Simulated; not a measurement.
**C₇H₈: a spread of methods and bases**

Aim: run C₇H₈ under a spread of inputs, and see what each costs and gives.

Method: the settings change from run to run; program: unnamed code, Gaussian basis.

**1. The molecule**

An earlier PBE0-D4 in a triple-zeta def2 set relaxation fixed the geometry.

SMILES `C1=C[C@H]2C=C[C@@H]1C2`, 15 atoms, charge 0, spin multiplicity 1.

Atoms are counted from 1 here; the program's logs count them from 0.

Bond lengths: C1–C2 1.328 Å, C1–C6 1.531 Å, C1–H8 1.081 Å, C2–C3 1.531 Å, C2–H9 1.081 Å, C3–C4 1.531 Å, C3–C7 1.547 Å, C3–H10 1.088 Å, C4–C5 1.328 Å, C4–H11 1.081 Å, C5–C6 1.531 Å, C5–H12 1.081 Å, C6–C7 1.547 Å, C6–H13 1.088 Å, C7–H14 1.092 Å, C7–H15 1.092 Å. Angles: C2–C1–C6 107.1°, C2–C1–H8 128.1°, C6–C1–H8 124.7°, C1–C2–C3 107.1°, C1–C2–H9 128.1°, C3–C2–H9 124.7°, C2–C3–C4 107.2°, C2–C3–C7 98.3°, C2–C3–H10 116.2°, C4–C3–C7 98.4°, C4–C3–H10 116.2°, C7–C3–H10 117.9°, C3–C4–C5 107.1°, C3–C4–H11 124.7°, C5–C4–H11 128.1°, C4–C5–C6 107.1°, C4–C5–H12 128.1°, C6–C5–H12 124.7° and more.

**2. r2SCAN0/6-31++G****

This run has atoms shaken by 0.08 Å, D3(BJ) dispersion.

The input, in.yaml:

```yaml
crystal:
  periodic: [false, false, false]
  atoms:
    - {symbol: C, position_ang: [-0.215075, -0.296343, 1.196625]}
    - {symbol: C, position_ang: [0.826143, -1.015790, 0.718823]}
    - {symbol: C, position_ang: [0.982595, -0.056456, -0.411702]}
    - {symbol: C, position_ang: [0.067670, -0.701991, -1.504308]}
    - {symbol: C, position_ang: [-1.148381, -0.242752, -0.950003]}
    - {symbol: C, position_ang: [-0.871305, 0.584642, 0.343504]}
    - {symbol: C, position_ang: [0.443512, 1.126967, -0.091747]}
    - {symbol: H, position_ang: [-0.917404, -0.715376, 2.457525]}
    - {symbol: H, position_ang: [1.470763, -1.470020, 1.408921]}
    - {symbol: H, position_ang: [2.042062, -0.044109, -0.717963]}
    - {symbol: H, position_ang: [0.144623, -1.239049, -2.234243]}
    - {symbol: H, position_ang: [-2.246811, -0.631010, -1.226836]}
    - {symbol: H, position_ang: [-1.738113, 1.275004, 0.769768]}
    - {symbol: H, position_ang: [0.310956, 1.944532, -0.800411]}
    - {symbol: H, position_ang: [0.892020, 1.574537, 0.893018]}
basis:
  gaussian: {orbitals: "6-31++G**"}
hamiltonian: {xc: {name: r2SCAN0}, dispersion: d3bj}
output: {forces: true}
```

Started as:

```sh
> dft run in.yaml --threads 2 --pin off --events-out ev --progress --plain --max-ram 22528MiB --backend cpu
```

The program printed, cut to the lines that bear on the results:

```text
Warning: the engine holds no damping parameters fitted to this dispersion correction and functional, so the run takes those fitted to r2scan0 beside the three-body term, which d3bj leaves out (hamiltonian.dispersion, under Limitations)
Functional definition: r2SCAN0
  name "r2SCAN0"
  cite "Bursch, Neugebauer, Ehlert & Grimme, J. Chem. Phys. 156, 134105 (2022) doi:10.1063/5.0086040"
  cite "Furness, Kaplan, Ning, Perdew & Sun, J. Phys. Chem. Lett. 11, 8208 (2020) doi:10.1021/acs.jpclett.0c02405"
  cite "Furness, Kaplan, Ning, Perdew & Sun, J. Phys. Chem. Lett. 11, 9248 (2020) doi:10.1021/acs.jpclett.0c03077"
  parent r2scan
[...]
1632 factors; integrals over basis functions are off by at most 1.0e-3 eV
[...]
mean field -7376.86063040 eV, -271.0946279516 hartree, gradient 7.4e-5 eV, S^2 0.000000; 0 other end points of the search recorded, 0 dependent functions left out
[...]
reference -7376.86066243 eV, -271.0946291284 hartree; 25, 25 occupied and 156, 156 virtual orbitals, 1632 factors
Total energy: -7376.99318485 eV, -271.0994992377 hartree
Atom 0 at    -0.215075    -0.296343     1.196625 Å, force    -2.693212    -7.444415     9.089832 eV/Å
Atom 1 at     0.826143    -1.015790     0.718823 Å, force    -2.388147     3.843317     2.315345 eV/Å
Atom 2 at     0.982595    -0.056456    -0.411702 Å, force     7.841142    -8.217779    -6.132311 eV/Å
Atom 3 at     0.067670    -0.701991    -1.504308 Å, force    -5.640659     9.554818    10.885797 eV/Å
Atom 4 at    -1.148381    -0.242752    -0.950003 Å, force    -0.977813    -2.487315    -2.482126 eV/Å
Atom 5 at    -0.871305     0.584642     0.343504 Å, force    -4.169677     2.073484    -2.054410 eV/Å
Atom 6 at     0.443512     1.126967    -0.091747 Å, force    -1.956499     9.548139     3.684219 eV/Å
Atom 7 at    -0.917404    -0.715376     2.457525 Å, force     2.277316     1.417815    -3.774807 eV/Å
Atom 8 at     1.470763    -1.470020     1.408921 Å, force     1.117474    -1.083057     0.043034 eV/Å
Atom 9 at     2.042062    -0.044109    -0.717963 Å, force    -0.190442     0.253278    -0.230576 eV/Å
Atom 10 at     0.144623    -1.239049    -2.234243 Å, force     1.549350    -6.302851    -8.193686 eV/Å
Atom 11 at    -2.246811    -0.631010    -1.226836 Å, force     2.751154     1.201041     0.516285 eV/Å
Atom 12 at    -1.738113     1.275004     0.769768 Å, force     2.121386    -1.583521    -1.078255 eV/Å
Atom 13 at     0.310956     1.944532    -0.800411 Å, force     0.525998    -0.295432    -0.530228 eV/Å
Atom 14 at     0.892020     1.574537     0.893018 Å, force    -0.167371    -0.477523    -2.058115 eV/Å
Dipole moment:     0.046875     0.127902    -0.038412 e Å
```

Wall time 8 s (2 threads of AMD EPYC 7R13, shared host).

Largest force 15.544 eV/Å, dipole 0.68 D.

**3. r2SCAN50/6-31++G****

Set apart from the defaults: charge +1, multiplicity 2, D3(BJ) with three-body dispersion, high accuracy.

The input, in.yaml:

```yaml
crystal:
  periodic: [false, false, false]
  atoms:
    - {symbol: C, position_ang: [-0.335905, -0.448988, 1.409729]}
    - {symbol: C, position_ang: [0.832586, -0.859992, 0.930880]}
    - {symbol: C, position_ang: [1.047194, -0.146955, -0.407234]}
    - {symbol: C, position_ang: [-0.035183, -0.649735, -1.366759]}
    - {symbol: C, position_ang: [-1.203603, -0.238515, -0.887917]}
    - {symbol: C, position_ang: [-0.914223, 0.543166, 0.396704]}
    - {symbol: C, position_ang: [0.408878, 1.213566, -0.041600]}
    - {symbol: H, position_ang: [-0.841287, -0.777589, 2.307498]}
    - {symbol: H, position_ang: [1.500409, -1.601299, 1.347838]}
    - {symbol: H, position_ang: [2.065502, -0.143976, -0.791540]}
    - {symbol: H, position_ang: [0.148931, -1.273869, -2.230437]}
    - {symbol: H, position_ang: [-2.192610, -0.449806, -1.270800]}
    - {symbol: H, position_ang: [-1.714744, 1.186089, 0.757906]}
    - {symbol: H, position_ang: [0.289188, 1.875387, -0.901753]}
    - {symbol: H, position_ang: [0.923064, 1.721715, 0.776687]}
basis:
  gaussian: {orbitals: "6-31++G**"}
total_charge: 1
magnetization: {spin_polarized: true, initial_magnetization: 1}
hamiltonian: {xc: {name: r2SCAN50}, dispersion: d3bjatm}
accuracy: high
```

Launched as before.

The program printed, cut to the lines that bear on the results:

```text
Functional definition: r2SCAN50
  name "r2SCAN50"
  cite "Bursch, Neugebauer, Ehlert & Grimme, J. Chem. Phys. 156, 134105 (2022) doi:10.1063/5.0086040"
  cite "Furness, Kaplan, Ning, Perdew & Sun, J. Phys. Chem. Lett. 11, 8208 (2020) doi:10.1021/acs.jpclett.0c02405"
  cite "Furness, Kaplan, Ning, Perdew & Sun, J. Phys. Chem. Lett. 11, 9248 (2020) doi:10.1021/acs.jpclett.0c03077"
  parent r2scan
[...]
3972 factors; integrals over basis functions are off by at most 3.3e-9 eV
[...]
mean field -7373.72290368 eV, -270.9793186215 hartree, gradient 5.5e-8 eV, S^2 0.758622; 2 other end points of the search recorded, 0 dependent functions left out
reference -7373.72290929 eV, -270.9793188275 hartree; 25, 24 occupied and 156, 157 virtual orbitals, 3972 factors
Total energy: -7373.86437505 eV, -270.9845175984 hartree
```

Wall time 55 s (2 threads of AMD EPYC 7R13, shared host); peak memory 1.7 GiB.

⟨S²⟩ 0.759.

**4. wB97X/def2-mTZVPP**

This run has the search for lower states set to off.

in.yaml, as its differences from that of step 3:

```diff
@@ -19,6 +19,5 @@
 basis:
-  gaussian: {orbitals: "6-31++G**"}
-total_charge: 1
-magnetization: {spin_polarized: true, initial_magnetization: 1}
-hamiltonian: {xc: {name: r2SCAN50}, dispersion: d3bjatm}
-accuracy: high
+  gaussian: {orbitals: def2-mTZVPP}
+hamiltonian: {xc: {name: wB97X}}
+scf: {lower_state_search: off}
+output: {forces: true}
```

Same command.

The program printed, cut to the lines that bear on the results:

```text
Functional definition: wB97X
  name "wB97X"
  cite "Chai & Head-Gordon, J. Chem. Phys. 128, 084106 (2008) doi:10.1063/1.2834918"
  cite "Becke, J. Chem. Phys. 107, 8554 (1997) doi:10.1063/1.475007"
[...]
  # The coefficients of nought are those of the uniform gas.
[...]
      + exact_x_lr(omega)
[...]
      + integral(e_c_pw_opposite_spin*poly(b97_u_opposite, 1, cos1, cos2, cos3, cos4))
[...]
1615 factors; integrals over basis functions are off by at most 1.0e-3 eV
363 factors; integrals over basis functions are off by at most 6.7e-6 eV
[...]
mean field -7387.69175214 eV, -271.4926643339 hartree, gradient 4.8e-6 eV, S^2 0.000000; 0 other end points of the search recorded, 0 dependent functions left out
[...]
reference -7387.69172102 eV, -271.4926631901 hartree; 25, 25 occupied and 148, 148 virtual orbitals, 1615 factors
Total energy: -7387.69172102 eV, -271.4926631901 hartree
[...]
Atom 7 at    -0.841287    -0.777589     2.307498 Å, force     0.001863    -0.002073     0.015054 eV/Å
Atom 8 at     1.500409    -1.601299     1.347838 Å, force     0.007374    -0.004115     0.012811 eV/Å
Atom 9 at     2.065502    -0.143976    -0.791540 Å, force     0.015494     0.002891    -0.005650 eV/Å
Atom 10 at     0.148931    -1.273869    -2.230437 Å, force    -0.002951    -0.001458    -0.014888 eV/Å
Atom 11 at    -2.192610    -0.449806    -1.270800 Å, force    -0.008659     0.000412    -0.012613 eV/Å
Atom 12 at    -1.714744     1.186089     0.757906 Å, force    -0.010467     0.012052     0.005091 eV/Å
Atom 13 at     0.289188     1.875387    -0.901753 Å, force     0.011080     0.015035     0.014278 eV/Å
Atom 14 at     0.923064     1.721715     0.776687 Å, force    -0.000055     0.017720    -0.015451 eV/Å
Dipole moment:     0.003403     0.010092    -0.000359 e Å
Checks for a lower state left out: stability, starts, cluster_reference, orbital_swaps, neighbouring_geometries, increment
```

Wall time 6.5 s (2 threads of AMD EPYC 7R13, shared host).

Largest force 0.173 eV/Å, dipole 0.05 D.

**5. RPBE/def2-TZVPP**

Options: charge +1, multiplicity 2, restricted open-shell orbitals, atoms shaken by 0.03 Å, a point charge of -1.00 e beside it, D3(BJ) with three-body dispersion.

The input, in.yaml:

```yaml
crystal:
  periodic: [false, false, false]
  atoms:
    - {symbol: C, position_ang: [-0.289948, -0.470325, 1.457754]}
    - {symbol: C, position_ang: [0.837612, -0.871728, 0.898650]}
    - {symbol: C, position_ang: [1.067057, -0.108367, -0.371110]}
    - {symbol: C, position_ang: [-0.095913, -0.687477, -1.333063]}
    - {symbol: C, position_ang: [-1.218131, -0.236639, -0.827937]}
    - {symbol: C, position_ang: [-0.947994, 0.576333, 0.374795]}
    - {symbol: C, position_ang: [0.405911, 1.222140, -0.065322]}
    - {symbol: H, position_ang: [-0.851374, -0.738413, 2.253770]}
    - {symbol: H, position_ang: [1.466777, -1.615574, 1.316866]}
    - {symbol: H, position_ang: [2.094426, -0.180891, -0.839823]}
    - {symbol: H, position_ang: [0.187543, -1.275386, -2.246560]}
    - {symbol: H, position_ang: [-2.241884, -0.465265, -1.246552]}
    - {symbol: H, position_ang: [-1.698405, 1.221980, 0.771208]}
    - {symbol: H, position_ang: [0.303338, 1.911679, -0.870165]}
    - {symbol: H, position_ang: [0.876556, 1.750238, 0.843793]}
basis:
  gaussian: {orbitals: def2-TZVPP, point_charges: [{charge: -1.00, position_ang: [6.598, 0.620, -0.762]}]}
total_charge: 1
magnetization: {spin_polarized: false, initial_magnetization: 1}
hamiltonian: {xc: {name: RPBE}, dispersion: d3bjatm}
output: {forces: true}
```

Started as:

```sh
> dft run in.yaml --threads 2 --pin off --events-out ev --progress --plain --max-ram 22528MiB --backend cuda --devices 0, --max-vram 18GiB
```

The program printed, cut to the lines that bear on the results:

```text
Functional definition: RPBE
  name "RPBE"
  cite "Hammer, Hansen & Nørskov, Phys. Rev. B 59, 7413 (1999) doi:10.1103/PhysRevB.59.7413"
  cite "Perdew, Burke & Ernzerhof, Phys. Rev. Lett. 77, 3865 (1996) doi:10.1103/PhysRevLett.77.3865"
[...]
1732 factors; their error is unknown
[...]
mean field -7383.86159993 eV, -271.3519088362 hartree, gradient 1.2e-5 eV, S^2 0.750000; 4 other end points of the search recorded, 0 dependent functions left out
[...]
reference -7383.86164178 eV, -271.3519103742 hartree; 25, 24 occupied and 304, 305 virtual orbitals, 1732 factors
Total energy: -7385.92341289 eV, -271.4276790651 hartree
Atom 0 at    -0.289948    -0.470325     1.457754 Å, force    -2.523363     2.848492    -3.269757 eV/Å
Atom 1 at     0.837612    -0.871728     0.898650 Å, force     1.806222    -0.513455    -1.077369 eV/Å
[...]
Atom 5 at    -0.947994     0.576333     0.374795 Å, force     1.780111    -0.093271     1.443801 eV/Å
Atom 6 at     0.405911     1.222140    -0.065322 Å, force     0.203409     0.478637     2.607871 eV/Å
Atom 7 at    -0.851374    -0.738413     2.253770 Å, force    -1.444110    -1.204664     2.732811 eV/Å
Atom 8 at     1.466777    -1.615574     1.316866 Å, force     0.915276    -0.715742     0.163497 eV/Å
Atom 9 at     2.094426    -0.180891    -0.839823 Å, force    -0.975992     0.265635     0.649591 eV/Å
Atom 10 at     0.187543    -1.275386    -2.246560 Å, force    -0.657468     0.323569     0.952813 eV/Å
Atom 11 at    -2.241884    -0.465265    -1.246552 Å, force     0.960063     0.378564     0.485142 eV/Å
Atom 12 at    -1.698405     1.221980     0.771208 Å, force    -0.730129     0.369409     0.221852 eV/Å
Atom 13 at     0.303338     1.911679    -0.870165 Å, force     0.063842     0.606383    -0.995854 eV/Å
Atom 14 at     0.876556     1.750238     0.843793 Å, force    -0.389109    -0.532566    -1.114181 eV/Å
Dipole moment:     0.145756    -0.178750    -0.041635 e Å
```

Wall time 7.5 s (1 × H100 (card shared with other runs) with 2 threads of AMD EPYC 7R13, shared host); peak host memory 0.94 GiB.

Largest force 5.546 eV/Å.

**6. r2SCAN/cc-pVTZ**

Options: coordinates scaled by 1.25, D3(BJ) with three-body dispersion.

The input, in.yaml:

```yaml
crystal:
  periodic: [false, false, false]
  atoms:
    - {symbol: C, position_ang: [-0.419881, -0.561235, 1.762161]}
    - {symbol: C, position_ang: [1.040733, -1.074990, 1.163599]}
    - {symbol: C, position_ang: [1.308993, -0.183693, -0.509043]}
    - {symbol: C, position_ang: [-0.043979, -0.812168, -1.708449]}
    - {symbol: C, position_ang: [-1.504504, -0.298144, -1.109896]}
    - {symbol: C, position_ang: [-1.142779, 0.678957, 0.495880]}
    - {symbol: C, position_ang: [0.511097, 1.516958, -0.052000]}
    - {symbol: H, position_ang: [-1.051608, -0.971986, 2.884373]}
    - {symbol: H, position_ang: [1.875512, -2.001623, 1.684797]}
    - {symbol: H, position_ang: [2.581878, -0.179970, -0.989425]}
    - {symbol: H, position_ang: [0.186164, -1.592336, -2.788046]}
    - {symbol: H, position_ang: [-2.740762, -0.562258, -1.588500]}
    - {symbol: H, position_ang: [-2.143430, 1.482612, 0.947382]}
    - {symbol: H, position_ang: [0.361486, 2.344234, -1.127191]}
    - {symbol: H, position_ang: [1.153830, 2.152144, 0.970858]}
basis:
  gaussian: {orbitals: cc-pVTZ}
hamiltonian: {xc: {name: r2SCAN}, dispersion: d3bjatm}
output: {forces: true}
```

Launched as before.

The program printed, cut to the lines that bear on the results:

```text
Functional definition: r2SCAN
  name "r2SCAN"
  cite "Furness, Kaplan, Ning, Perdew & Sun, J. Phys. Chem. Lett. 11, 8208 (2020) doi:10.1021/acs.jpclett.0c02405"
  cite "Furness, Kaplan, Ning, Perdew & Sun, J. Phys. Chem. Lett. 11, 9248 (2020) doi:10.1021/acs.jpclett.0c03077"
  parent r2scan
[...]
1628 factors; their error is unknown
[...]
mean field -7368.22618731 eV, -270.7773180205 hartree, gradient 4.5e-5 eV, S^2 0.000000; 0 other end points of the search recorded, 0 dependent functions left out
[...]
reference -7368.22620339 eV, -270.7773186114 hartree; 25, 25 occupied and 297, 297 virtual orbitals, 1628 factors
Total energy: -7368.34589090 eV, -270.7817170463 hartree
Atom 0 at    -0.419881    -0.561235     1.762161 Å, force     3.576248    -1.112926    -2.179100 eV/Å
Atom 1 at     1.040733    -1.074990     1.163599 Å, force    -3.950441     1.533532     0.904777 eV/Å
[...]
Atom 5 at    -1.142779     0.678957     0.495880 Å, force     1.189189    -0.588485    -0.503350 eV/Å
Atom 6 at     0.511097     1.516958    -0.052000 Å, force    -0.179962    -0.533830     0.019077 eV/Å
Atom 7 at    -1.051608    -0.971986     2.884373 Å, force     2.200220     1.364744    -3.788964 eV/Å
Atom 8 at     1.875512    -2.001623     1.684797 Å, force    -2.867524     3.147265    -1.712155 eV/Å
Atom 9 at     2.581878    -0.179970    -0.989425 Å, force    -4.211133    -0.065927     1.584340 eV/Å
Atom 10 at     0.186164    -1.592336    -2.788046 Å, force    -0.843912     2.657278     3.645054 eV/Å
Atom 11 at    -2.740762    -0.562258    -1.588500 Å, force     4.223281     0.873851     1.568348 eV/Å
Atom 12 at    -2.143430     1.482612     0.947382 Å, force     3.278170    -2.700990    -1.485381 eV/Å
Atom 13 at     0.361486     2.344234    -1.127191 Å, force     0.405944    -2.828864     3.418973 eV/Å
Atom 14 at     1.153830     2.152144     0.970858 Å, force    -2.108155    -2.219375    -3.238322 eV/Å
Dipole moment:     0.003843     0.011396    -0.000405 e Å
```

Wall time 3.5 s (1 × H100 (card shared with other runs) with 2 threads of AMD EPYC 7R13, shared host); peak host memory 0.89 GiB.

Largest force 4.589 eV/Å, dipole 0.06 D.

**7. PBE-QIDH/STO-3G**

Set apart from the defaults: the search for lower states set to full.

The input, in.yaml:

```yaml
crystal:
  periodic: [false, false, false]
  atoms:
    - {symbol: C, position_ang: [-0.335905, -0.448988, 1.409729]}
    - {symbol: C, position_ang: [0.832586, -0.859992, 0.930880]}
    - {symbol: C, position_ang: [1.047194, -0.146955, -0.407234]}
    - {symbol: C, position_ang: [-0.035183, -0.649735, -1.366759]}
    - {symbol: C, position_ang: [-1.203603, -0.238515, -0.887917]}
    - {symbol: C, position_ang: [-0.914223, 0.543166, 0.396704]}
    - {symbol: C, position_ang: [0.408878, 1.213566, -0.041600]}
    - {symbol: H, position_ang: [-0.841287, -0.777589, 2.307498]}
    - {symbol: H, position_ang: [1.500409, -1.601299, 1.347838]}
    - {symbol: H, position_ang: [2.065502, -0.143976, -0.791540]}
    - {symbol: H, position_ang: [0.148931, -1.273869, -2.230437]}
    - {symbol: H, position_ang: [-2.192610, -0.449806, -1.270800]}
    - {symbol: H, position_ang: [-1.714744, 1.186089, 0.757906]}
    - {symbol: H, position_ang: [0.289188, 1.875387, -0.901753]}
    - {symbol: H, position_ang: [0.923064, 1.721715, 0.776687]}
basis:
  gaussian: {orbitals: STO-3G}
hamiltonian: {xc: {name: PBE-QIDH}}
scf: {lower_state_search: full}
output: {forces: true}
```

Started as:

```sh
> dft run in.yaml --threads 2 --pin off --events-out ev --progress --plain --max-ram 22528MiB --backend cpu
```

The program printed, cut to the lines that bear on the results:

```text
Functional definition: PBE-QIDH
  name "PBE-QIDH"
  cite "Brémond, Sancho-García, Pérez-Jiménez & Adamo, J. Chem. Phys. 141, 031101 (2014) doi:10.1063/1.4890314"
  cite "Perdew, Burke & Ernzerhof, Phys. Rev. Lett. 77, 3865 (1996) doi:10.1103/PhysRevLett.77.3865"
[...]
616 factors; integrals over basis functions are off by at most 4.4e-5 eV
[...]
mean field -7278.20509606 eV, -267.4691039356 hartree, gradient 9.3e-7 eV, S^2 0.000000; 0 other end points of the search recorded, 0 dependent functions left out
7 core orbitals not correlated: weight in the atoms' cores, before any rotation towards them, 1.000 or more for the frozen orbitals, at most 0.000 for the correlated occupied ones
reference -7278.20510454 eV, -267.4691042473 hartree; 18, 18 occupied and 18, 18 virtual orbitals, 616 factors
second order -12.42357197 eV of doubles, -0.00000000 eV of singles
[...]
Atom 5 at    -0.914223     0.543166     0.396704 Å, force    -0.355431     0.401946     0.170534 eV/Å
Atom 6 at     0.408878     1.213566    -0.041600 Å, force     0.135279     0.400990    -0.014387 eV/Å
Atom 7 at    -0.841287    -0.777589     2.307498 Å, force    -0.194303    -0.062922     0.300639 eV/Å
Atom 8 at     1.500409    -1.601299     1.347838 Å, force     0.263005    -0.223921     0.113211 eV/Å
Atom 9 at     2.065502    -0.143976    -0.791540 Å, force     0.327443     0.000749    -0.123658 eV/Å
Atom 10 at     0.148931    -1.273869    -2.230437 Å, force     0.110239    -0.186728    -0.291652 eV/Å
Atom 11 at    -2.192610    -0.449806    -1.270800 Å, force    -0.347274    -0.025892    -0.104199 eV/Å
Atom 12 at    -1.714744     1.186089     0.757906 Å, force    -0.257541     0.206605     0.116211 eV/Å
Atom 13 at     0.289188     1.875387    -0.901753 Å, force     0.019882     0.198314    -0.121533 eV/Å
Atom 14 at     0.923064     1.721715     0.776687 Å, force     0.106724     0.177242     0.108094 eV/Å
Dipole moment:     0.006119     0.018147    -0.000648 e Å
```

Run time: 2.6 s. Hardware: 2 threads of AMD EPYC 7R13, shared host.

Largest force 0.563 eV/Å, dipole 0.09 D.

[end of part 1 of 2]
